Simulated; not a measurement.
# H₂S (triplet): correlated methods under varied settings at distance H1–H2 along a hydrogen transfer = 1.101 Å

What do other methods and options give for H₂S (triplet) at this geometry, and how long do they take?

Method: the settings change from run to run; program: unnamed code, Gaussian basis.

3 further runs of the same task are left out: 3 that didn't finish.

## (1) The system

The geometry derives from fragments relaxed apart (PBE0/def2-TZVP) and kept rigid, so it is no stationary point. A hydrogen atom is moved between rigid fragments.

3 atoms, charge 0, spin multiplicity 3.

Atoms are counted from 1 here; the program's logs count them from 0.

Bond lengths: H2–S3 1.647 Å.

## (2) BCCD on ROHF/def2-SVP

File in.yaml:

```yaml
crystal:
  periodic: [false, false, false]
  atoms:
    - {symbol: H, position_ang: [0.000000, 0.000000, -1.283000]}
    - {symbol: H, position_ang: [0.000000, 0.000000, -0.182000]}
    - {symbol: S, position_ang: [0.000000, 0.000000, 1.465000]}
basis:
  gaussian: {orbitals: def2-SVP}
magnetization: {spin_polarized: false, initial_magnetization: 2}
correlation: {method: bccd, electrons: all}
accuracy: high
scf: {omitted_lower_state_checks: [cluster_reference]}
```

On the command line:

```console
$ dft run in.yaml --threads 1 --pin off --events-out ev --progress --plain --max-ram 2393MiB
```

Log, shortened:

```text
Functional definition: HF
  name "HF"
  cite "Fock, Z. Phys. 61, 126 (1930) doi:10.1007/BF01340294"
  parent pbe
[...]
441 factors; integrals over basis functions are off by at most 4.0e-9 eV
[...]
mean field -10841.68184422 eV, -398.4244590193 hartree, gradient 2.7e-8 eV, S^2 2.000000; 11 other end points of the search recorded, 0 dependent functions left out
reference -10841.68184422 eV, -398.4244590193 hartree; 10, 8 occupied and 18, 20 virtual orbitals, 441 factors
second order -3.68156904 eV of doubles, -0.20745805 eV of singles
cycle   1  -4.41199505 eV  change   -5.1e-1 eV  update   5.4e-2
[...]
cycle  25  -4.57847948 eV  change   7.1e-10 eV  update  7.0e-10
Total energy: -10846.26032370 eV, -398.5927150367 hartree
Checks for a lower state left out: cluster_reference
```

Wall time 1.2 s (1 thread of Arm Neoverse V1, shared host).

From the report: correlation -4.5785 eV; largest double amplitude 0.10.

## (3) CCSDT(Q) on UHF/6-31G

File in.yaml:

```yaml
crystal:
  periodic: [false, false, false]
  atoms:
    - {symbol: H, position_ang: [0.000000, 0.000000, -1.283000]}
    - {symbol: H, position_ang: [0.000000, 0.000000, -0.182000]}
    - {symbol: S, position_ang: [0.000000, 0.000000, 1.465000]}
basis:
  gaussian: {orbitals: 6-31G}
magnetization: {spin_polarized: true, initial_magnetization: 2}
correlation: {method: ccsdt_q, electrons: outside_noble_gas, diis_vectors: 1}
scf: {lower_state_search: light}
```

Launched as before.

Log, shortened:

```text
Functional definition: HF
  name "HF"
  cite "Fock, Z. Phys. 61, 126 (1930) doi:10.1007/BF01340294"
  parent pbe
[...]
324 factors; integrals over basis functions are off by at most 7.7e-8 eV
[...]
mean field -10844.72309738 eV, -398.5362230113 hartree, gradient 2.1e-6 eV, S^2 2.082197; 8 other end points of the search recorded, 0 dependent functions left out
determinant -10844.72309738 eV, -398.5362230113 hartree, with singles and doubles -10846.23283722 eV, -398.5917049273 hartree
determinant -10843.69469014 eV, -398.4984297426 hartree, with singles and doubles -10845.14001195 eV, -398.5515443394 hartree
5 core orbitals not correlated: weight in the atoms' cores, before any rotation towards them, 1.000 or more for the frozen orbitals, at most 0.000 for the correlated occupied ones
reference -10844.72309738 eV, -398.5362230113 hartree; 5, 3 occupied and 7, 9 virtual orbitals, 324 factors
second order -1.03291214 eV of doubles, -0.00000000 eV of singles
cycle   1  -1.28107901 eV  change   -2.5e-1 eV  update   5.1e-2
[...]
cycle  21  -1.52930200 eV  change   -2.7e-7 eV  update   2.5e-7
perturbative correction -0.00066978 eV, -0.0000246140 hartree
Total energy: -10846.25306916 eV, -398.5924484373 hartree
```

Run time: 2.6 s. Hardware: 1 thread of Arm Neoverse V1, shared host.

From the report: ⟨S²⟩ of the determinant 2.082 (pure triplet: 2.00); correlation -1.5300 eV; T1 0.020; largest double amplitude 0.12.

## (4) BCCD(T) on ROHF/6-31G

File in.yaml:

```yaml
crystal:
  periodic: [false, false, false]
  atoms:
    - {symbol: H, position_ang: [0.000000, 0.000000, -1.283000]}
    - {symbol: H, position_ang: [0.000000, 0.000000, -0.182000]}
    - {symbol: S, position_ang: [0.000000, 0.000000, 1.465000]}
basis:
  gaussian: {orbitals: 6-31G}
magnetization: {spin_polarized: false, initial_magnetization: 2}
correlation: {method: bccd_t, electrons: valence}
accuracy: high
scf: {lower_state_search: full}
```

Launched as before.

Log, shortened:

```text
Functional definition: HF
  name "HF"
  cite "Fock, Z. Phys. 61, 126 (1930) doi:10.1007/BF01340294"
  parent pbe
[...]
330 factors; integrals over basis functions are off by at most 4.1e-9 eV
[...]
mean field -10844.31170150 eV, -398.5211044915 hartree, gradient 2.5e-8 eV, S^2 2.000000; 13 other end points of the search recorded, 0 dependent functions left out
[...]
determinant -10844.31170150 eV, -398.5211044915 hartree, with singles and doubles -10846.23031071 eV, -398.5916120798 hartree
determinant -10843.64613563 eV, -398.4966453970 hartree, with singles and doubles -10845.13995360 eV, -398.5515421950 hartree
5 core orbitals not correlated: weight in the atoms' cores, before any rotation towards them, 1.000 or more for the frozen orbitals, at most 0.000 for the correlated occupied ones
reference -10844.31170150 eV, -398.5211044915 hartree; 5, 3 occupied and 7, 9 virtual orbitals, 330 factors
second order -1.26358568 eV of doubles, -0.15073460 eV of singles
cycle   1  -1.92628440 eV  change   -7.7e-3 eV  update   6.9e-3
[...]
cycle  18  -1.91875981 eV  change  -3.2e-10 eV  update  9.2e-10
perturbative correction -0.01659391 eV, -0.0006098149 hartree
Total energy: -10846.24705522 eV, -398.5922274289 hartree
```

Run time: 0.72 s. Hardware: 1 thread of Arm Neoverse V1, shared host.

From the report: correlation -1.9354 eV; largest double amplitude 0.12.

## (5) MP2 on ROHF/6-31G

Changes to in.yaml since step 4:

```diff
@@ -9,4 +9,5 @@
 magnetization: {spin_polarized: false, initial_magnetization: 2}
-correlation: {method: bccd_t, electrons: valence}
-accuracy: high
-scf: {lower_state_search: full}
+hamiltonian: {pseudopotentials: {relativity: scalar}}
+correlation: {method: mp2, electrons: outside_noble_gas}
+scf: {lower_state_search: off}
+output: {forces: true}
```

The command is unchanged.

Log, shortened:

```text
Functional definition: HF
  name "HF"
  cite "Fock, Z. Phys. 61, 126 (1930) doi:10.1007/BF01340294"
  parent pbe
[...]
204 factors; integrals over basis functions are off by at most 6.2e-4 eV
[...]
mean field -10870.57456591 eV, -399.4862469571 hartree, gradient 3.0e-6 eV, S^2 2.000000; 0 other end points of the search recorded, 0 dependent functions left out
5 core orbitals not correlated: weight in the atoms' cores, before any rotation towards them, 1.000 or more for the frozen orbitals, at most 0.000 for the correlated occupied ones
reference -10870.57456591 eV, -399.4862469571 hartree; 5, 3 occupied and 7, 9 virtual orbitals, 204 factors
second order -1.25909042 eV of doubles, -0.14957501 eV of singles
[...]
Total energy: -10871.98323135 eV, -399.5380144570 hartree
Relativity: scalar
Atom 0 at     0.000000     0.000000    -1.283000 Å, force     0.000000     0.000000     1.665541 eV/Å
Atom 1 at     0.000000     0.000000    -0.182000 Å, force     0.000000    -0.000000    -0.945242 eV/Å
Atom 2 at     0.000000     0.000000     1.465000 Å, force    -0.000000     0.000000    -0.720299 eV/Å
Dipole moment:    -0.000000     0.000000    -0.214025 e Å
Checks for a lower state left out: starts, cluster_reference, orbital_swaps, neighbouring_geometries, increment
```

It took 0.15 s on 1 thread of Arm Neoverse V1, shared host.

## (6) BCCD(T) on ROHF/6-31G

Changes to in.yaml since step 5:

```diff
@@ -9,5 +9,3 @@
 magnetization: {spin_polarized: false, initial_magnetization: 2}
-hamiltonian: {pseudopotentials: {relativity: scalar}}
-correlation: {method: mp2, electrons: outside_noble_gas}
-scf: {lower_state_search: off}
-output: {forces: true}
+correlation: {method: bccd_t, electrons: all, diis_vectors: 1}
+scf: {lower_state_search: full}
```

Launched as before.

Log, shortened:

```text
Functional definition: HF
  name "HF"
  cite "Fock, Z. Phys. 61, 126 (1930) doi:10.1007/BF01340294"
  parent pbe
[...]
204 factors; integrals over basis functions are off by at most 6.2e-4 eV
[...]
mean field -10844.31161844 eV, -398.5211014391 hartree, gradient 3.1e-6 eV, S^2 2.000000; 13 other end points of the search recorded, 0 dependent functions left out
[...]
determinant -10844.31161844 eV, -398.5211014391 hartree, with singles and doubles -10846.30173607 eV, -398.5942369131 hartree
determinant -10843.64605334 eV, -398.4966423729 hartree, with singles and doubles -10845.21078369 eV, -398.5541451528 hartree
reference -10844.31161844 eV, -398.5211014391 hartree; 10, 8 occupied and 7, 9 virtual orbitals, 204 factors
second order -1.34275188 eV of doubles, -0.15092599 eV of singles
cycle   1  -1.99763657 eV  change   -7.5e-3 eV  update   7.0e-3
[...]
cycle  11  -1.99000866 eV  change   -1.9e-5 eV  update   1.5e-5
perturbative correction -0.01918641 eV, -0.0007050874 hartree
Total energy: -10846.32081350 eV, -398.5949379957 hartree
```

Wall time 0.66 s (1 thread of Arm Neoverse V1, shared host).

From the report: correlation -2.0092 eV; largest double amplitude 0.12.

## (7) CASSCF(2,6)/6-31G

Changes to in.yaml since step 6:

```diff
@@ -9,3 +9,2 @@
 magnetization: {spin_polarized: false, initial_magnetization: 2}
-correlation: {method: bccd_t, electrons: all, diis_vectors: 1}
-scf: {lower_state_search: full}
+correlation: {active_space: {window: {electrons: 2, orbitals: 6}}}
```

The command is unchanged.

Log:

```text
Functional definition: HF
  name "HF"
  cite "Fock, Z. Phys. 61, 126 (1930) doi:10.1007/BF01340294"
  parent pbe
  exchange = exact_x
  correlation = 0
204 factors; integrals over basis functions are off by at most 6.2e-4 eV
mean field evaluation 1: about -10844.0233 eV, gradient 6.2e0 eV
mean field evaluation 2: about -10844.0244 eV, gradient 6.2e0 eV
mean field evaluation 4: about -10844.3015 eV, gradient 5.5e-1 eV
mean field evaluation 8: about -10844.3115 eV, gradient 1.4e-2 eV
mean field evaluation 16: about -10844.3116 eV, gradient 3.9e-2 eV
mean field evaluation 32: about -10843.9353 eV, gradient 1.1e0 eV
mean field -10844.31161844 eV, -398.5211014391 hartree, gradient 3.1e-6 eV, S^2 2.000000; 9 other end points of the search recorded, 0 dependent functions left out
reference -10844.31161844 eV, -398.5211014391 hartree; 10, 8 occupied and 7, 9 virtual orbitals, 204 factors
state -10844.34830163 eV, -398.5224495216 hartree
Total energy: -10844.34830163 eV, -398.5224495216 hartree
```

Run time: 0.39 s. Hardware: 1 thread of Arm Neoverse V1, shared host.

From the report: 36 determinants; active occupations 1.00, 1.00, 0.00, 0.00, 0.00, 0.00.

## (8) CISD/6-31++G**

Changes to in.yaml since step 7:

```diff
@@ -7,4 +7,5 @@
 basis:
-  gaussian: {orbitals: 6-31G}
+  gaussian: {orbitals: "6-31++G**"}
 magnetization: {spin_polarized: false, initial_magnetization: 2}
-correlation: {active_space: {window: {electrons: 2, orbitals: 6}}}
+correlation: {active_space: {ras: {orbitals: [3, 2, 25], electrons: 8, max_holes: 2, max_particles: 2}, fixed_orbitals: true}}
+output: {forces: true}
```

Same command.

Log, shortened:

```text
Functional definition: HF
  name "HF"
  cite "Fock, Z. Phys. 61, 126 (1930) doi:10.1007/BF01340294"
  parent pbe
[...]
309 factors; integrals over basis functions are off by at most 1.6e-3 eV
[...]
mean field -10844.65485767 eV, -398.5337152483 hartree, gradient 3.5e-6 eV, S^2 2.000000; 11 other end points of the search recorded, 0 dependent functions left out
reference -10844.65485767 eV, -398.5337152483 hartree; 10, 8 occupied and 25, 27 virtual orbitals, 309 factors
state -10848.66261359 eV, -398.6809975619 hartree
[...]
Total energy: -10848.66261359 eV, -398.6809975619 hartree
Atom 0 at     0.000000     0.000000    -1.283000 Å, force    -0.000000     0.000000     2.123805 eV/Å
Atom 1 at     0.000000     0.000000    -0.182000 Å, force     0.000000     0.000000    -1.524717 eV/Å
Atom 2 at     0.000000     0.000000     1.465000 Å, force    -0.000000     0.000000    -0.599088 eV/Å
Dipole moment:    -0.000000    -0.000000    -0.126495 e Å
```

Wall time 1.4 s (1 thread of Arm Neoverse V1, shared host).

From the report: 14,006 determinants.

## (9) The runs in one table

Where basis and cores are those of an earlier FCI/6-31G run (-10846.2533 eV), and the state is the same kind, the miss against it is given.

```tsv
level	correlated	functions	energy (eV)	from FCI (meV)	time
BCCD on ROHF/def2-SVP	all	28	-10846.2603		1.2 s
CCSDT(Q) on UHF/6-31G	outside noble gas	17	-10846.2531	0.2	2.6 s
BCCD(T) on ROHF/6-31G	valence	17	-10846.2471	6.2	0.72 s
MP2 on ROHF/6-31G (relativity set)	outside noble gas	17	-10871.9832		0.15 s
BCCD(T) on ROHF/6-31G	all	17	-10846.3208		0.66 s
CASSCF(2,6)/6-31G		17	-10844.3483	1905.0	0.39 s
CISD/6-31++G**	outside noble gas	35	-10848.6626		1.4 s
```

## (10) Outcome

```
quantity                                       value
    runs                                           7
quickest  MP2 on ROHF/6-31G (relativity set), 0.15 s
 slowest                CCSDT(Q) on UHF/6-31G, 2.6 s
```

Total energies in different bases, with other cores or another treatment of relativity can't be set against each other. CCSDT(Q) on UHF/6-31G took 17 times as long as MP2 on ROHF/6-31G (relativity set); the jobs differ in more than the method. Among the correlated runs with a miss given, it spans +0 to +6 meV. Hartree-Fock, CASSCF and CASCI lack dynamic correlation by design.
